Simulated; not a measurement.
For 1T (CdI2-type) TiSe2 (undistorted form, which takes a superstructure on cooling), rVV10 (plane waves, PAW) gives:

* **equilibrium lattice constant a**: 3.580 Å
* **c axis length**: 6.071 Å

Problem. What does Hartree–Fock (PAW) give for the same quantities?

Solution. 
- lattice constant a: 3.707 Å (increases by 3.5 %)
- lattice parameter c: 8.020 Å (goes up by 32 %; a rough value, since the layers are hardly bound and the energy is very flat along c)

For comparison: lattice constant a 3.536 Å (measured, temperature not stated, no zero-point or thermal correction; as tabulated in Björkman (2014), arXiv:1406.2436); lattice parameter c 5.996 Å (measured, temperature not stated, zero-point anharmonic expansion removed (computed with revB86b-DF2); no thermal correction; as tabulated in Björkman (2014), arXiv:1406.2436).

Changes are worked out from the printed values.

Unless a cell is named, each level is at its own relaxed cell (rVV10 22.46, Hartree–Fock 31.82 Å³/atom).

Caveats: the cell comes from a level without a dispersion term, which matters for the spacing of layers, chains or molecules (Hartree–Fock). The program's density-functional and Hartree–Fock values are scalar-relativistic unless marked +SOC, with PAW data made under PBE.
